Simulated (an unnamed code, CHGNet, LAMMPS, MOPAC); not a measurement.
## LO phonon frequency at L of diamond-structure Si: levels of theory against measurement

Reference value: 420 cm⁻¹ (measured, temperature not stated, not corrected to a static lattice; as tabulated in Yang et al. (2021), arXiv:2106.07201).

What do spline MEAM Si_1.meam.spline, Tersoff Si.tersoff.modc, PM7 semi-empirical Hartree-Fock (MOPAC), CHGNet-r²SCAN, LDA, PBE, r²SCAN give, and how far is each from the reference?


```
level (code)                                     value (cm⁻¹)  cell (Å³/atom)  difference (%)
-----------------------------------------------  ------------  --------------  --------------
spline MEAM Si_1.meam.spline (LAMMPS)                     415           20.02            -1.2
Tersoff Si.tersoff.modc (LAMMPS)                          447           20.05            +6.4
PM7 semi-empirical Hartree-Fock (MOPAC) (MOPAC)           464           18.26           +10.5
CHGNet-r²SCAN (CHGNet)                                    316           20.14             -25
LDA (unnamed code)                                              412           19.70            -1.9
PBE (unnamed code)                                              399           20.46            -5.0
r²SCAN (unnamed code)                                           414           20.17            -1.4
```

Nearest, and too close to rank with a margin of 3.0 % picked here for doubts on the reference and the settings, and for temperature and zero-point motion: spline MEAM Si_1.meam.spline (-1.2 %), r²SCAN (-1.4 %), LDA (-1.9 %). CHGNet-r²SCAN (-25 %) misses by most. Within 10 %: spline MEAM Si_1.meam.spline, Tersoff Si.tersoff.modc, LDA, PBE, r²SCAN.

The measured value isn't corrected to a static lattice, so vibrations enter the comparison.  PM7 semi-empirical Hartree-Fock (MOPAC): the method was fitted mainly to molecules. PM7 semi-empirical Hartree-Fock (MOPAC): the run uses a supercell at the zone centre in place of a k mesh. Each level is taken at its own relaxed cell. Cutoffs differ between the levels. The unnamed code's density-functional and Hartree–Fock values are scalar-relativistic unless marked +SOC, with PAW data made under PBE.

Empirical potentials (Tersoff Si.tersoff.modc, spline MEAM Si_1.meam.spline) are fitted to chosen data, which need not cover the solid at hand: agreement can be built in, and what lay outside the fit can be far off. Machine-learned potentials (CHGNet-r²SCAN) are trained on DFT data, which may include these solids.

Differences are worked out from the printed values.

The unnamed code is a quantum-chemistry and plane-wave program.
